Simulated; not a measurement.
**BSiHO (triplet): trial inputs and their diagnosis at a displaced geometry (v1)**

3 inputs are run for BSiHO (triplet) as typed; the log has to tell whether the result can be used and what must change.

Program: an electronic-structure code, Gaussian basis. Level of theory: the settings change from run to run. These are calculated values, not measurements.

23 further runs of the same task are left out: 8 that didn't finish, 15 set aside as unsound or not needed.

## (1) What is computed

The geometry is a PBE0/def2-TZVP stationary point (not a proven minimum) with its atoms shifted at random (size 0.040 Å).

4 atoms, charge 0, spin multiplicity 3.

Atoms are counted from 1 here; the program's logs count them from 0.

Bond lengths: B1–Si2 1.811 Å, B1–H4 1.153 Å, Si2–O3 1.558 Å. Angles: Si2–B1–H4 176.8°, B1–Si2–O3 176.8°.

## (2) Input 1

Contents of in.yaml:

```yaml
crystal:
  periodic: [false, false, false]
  atoms:
    - {symbol: B, position_ang: [0.002337, -0.001845, 1.006496]}
    - {symbol: Si, position_ang: [0.001504, -0.017987, -0.804257]}
    - {symbol: O, position_ang: [0.049468, 0.041323, -2.359970]}
    - {symbol: H, position_ang: [-0.053309, -0.021491, 2.157732]}
basis:
  gaussian: {orbitals: STO-3G}
magnetization: {spin_polarized: false, initial_magnetization: 2}
correlation: {method: sc_nevpt2, electrons: outside_noble_gas, active_space: {window: {electrons: 2, orbitals: 3}, states: [{multiplicity: 3, weights: [1, 1, 1, 1]}], root: 1}}
output: {forces: true}
```

Run with:

```
$ dft run in.yaml --threads 1 --pin off --events-out ev --progress --plain --max-ram 2393MiB
```

Log:

```text
Functional definition: HF
  name "HF"
  cite "Fock, Z. Phys. 61, 126 (1930) doi:10.1007/BF01340294"
  parent pbe
  exchange = exact_x
  correlation = 0
336 factors; integrals over basis functions are off by at most 5.1e-8 eV
mean field evaluation 1: about -10447.8700 eV, gradient 3.3e1 eV
mean field evaluation 2: about -10447.8881 eV, gradient 3.3e1 eV
mean field evaluation 4: about -10453.1637 eV, gradient 6.9e0 eV
mean field evaluation 8: about -10453.6395 eV, gradient 1.4e-1 eV
mean field evaluation 16: about -10453.3241 eV, gradient 2.3e0 eV
mean field evaluation 32: about -10450.8996 eV, gradient 1.2e1 eV
mean field evaluation 64: about -10453.5902 eV, gradient 1.6e0 eV
mean field -10453.63760768 eV, -384.1640963522 hartree, gradient 2.2e-6 eV, S^2 2.000000; 6 other end points of the search recorded, 0 dependent functions left out
reference -10453.63760768 eV, -384.1640963522 hartree; 15, 13 occupied and 5, 7 virtual orbitals, 336 factors
Error: 4 states are sought, and the space of determinants holds 3 states of this symmetry and spin
```

Wall time 0.21 s (1 thread of Arm Neoverse V2, shared host).

What is wrong: The run stopped with an error. It says: «4 states are sought, and the space of determinants holds 3 states of this symmetry and spin». Cure: ask for fewer states or enlarge the space.

## (3) Input 2

Contents of in.yaml:

```yaml
crystal:
  periodic: [false, false, false]
  atoms:
    - {symbol: B, position_ang: [0.002337, -0.001845, 1.006496]}
    - {symbol: Si, position_ang: [0.001504, -0.017987, -0.804257]}
    - {symbol: O, position_ang: [0.049468, 0.041323, -2.359970]}
    - {symbol: H, position_ang: [-0.053309, -0.021491, 2.157732]}
basis:
  gaussian: {orbitals: cc-pVDZ}
magnetization: {spin_polarized: false, initial_magnetization: 2}
correlation: {method: mp2, frozen_orbitals: {B: 9}}
```

Same command.

Log:

```text
Functional definition: HF
  name "HF"
  cite "Fock, Z. Phys. 61, 126 (1930) doi:10.1007/BF01340294"
  parent pbe
  exchange = exact_x
  correlation = 0
Error: "frozen_orbitals" has no count for Si
```

Run time: 0.03 s. Hardware: 1 thread of Arm Neoverse V2, shared host.

**Diagnosis.** The run was refused. The frozen-orbital counts are incomplete or too large. Cure: leave frozen_orbitals out, or give each element a count that its core has.

## (4) Input 3

Contents of in.yaml:

```yaml
crystal:
  periodic: [false, false, false]
  atoms:
    - {symbol: B, position_ang: [0.051504, 0.282013, -0.754257]}
    - {symbol: Si, position_ang: [0.001504, -0.017987, -0.804257]}
    - {symbol: O, position_ang: [0.049468, 0.041323, -2.359970]}
    - {symbol: H, position_ang: [-0.053309, -0.021491, 2.157732]}
basis:
  gaussian: {orbitals: def2-SVP}
magnetization: {spin_polarized: false, initial_magnetization: 2}
correlation: {method: bccd, electrons: outside_noble_gas}
```

Same command.

Log (excerpt; [...] marks lines left out):

```text
Functional definition: HF
  name "HF"
  cite "Fock, Z. Phys. 61, 126 (1930) doi:10.1007/BF01340294"
  parent pbe
[...]
492 factors; integrals over basis functions are off by at most 8.8e-4 eV
[...]
a density is far from that of the atoms, so the factors are made again for it
534 factors; integrals over basis functions are off by at most 2.5e-4 eV
[...]
mean field -9706.68580916 eV, -356.7141240586 hartree, gradient 1.2e-6 eV, S^2 2.000000; 8 other end points of the search recorded, 0 dependent functions left out
[...]
determinant -9706.68580916 eV, -356.7141240586 hartree, with singles and doubles -9715.51169393 eV, -357.0384693416 hartree
determinant -9705.76891710 eV, -356.6804288970 hartree, with singles and doubles -9714.36506749 eV, -356.9963315970 hartree
7 core orbitals not correlated: weight in the atoms' cores, before any rotation towards them, 0.844 or more for the frozen orbitals, at most 0.040 for the correlated occupied ones
reference -9706.68580916 eV, -356.7141240586 hartree; 8, 6 occupied and 36, 38 virtual orbitals, 534 factors
second order -7.87513690 eV of doubles, -0.15143223 eV of singles
cycle   1  -8.79534746 eV  change    3.1e-2 eV  update   2.2e-2
[...]
cycle  11  -8.80421759 eV  change   -6.9e-6 eV  update   1.2e-5
Total energy: -9715.49002674 eV, -357.0376730872 hartree
```

Wall time 6.5 s (1 thread of Arm Neoverse V2, shared host).

**Diagnosis.** The run converged, which proves nothing about the input. One atom lies on top of another. The shortest distance is 0.31 Å, against 1.15 Å in the geometry of step 1. Its energy belongs to another geometry. To mend it, restore its position.

## (5) Summary

```tsv
input	level	ended	cause	time
1	NEVPT2(2,3)/STO-3G	stopped by an error	4 states are sought, and the space of determinants holds 3 states of this symmetry and spin	0.21 s
2	MP2 on ROHF/cc-pVDZ	refused	the frozen-orbital counts are incomplete or too large	0.03 s
3	BCCD on ROHF/def2-SVP	converged	one atom lies on top of another	6.5 s
```

1 stopped by an error, 1 refused, 1 converged. The input that converges on a wrong geometry or spin is the dangerous one: no error points at it, so geometry and ⟨S²⟩ have to be checked.
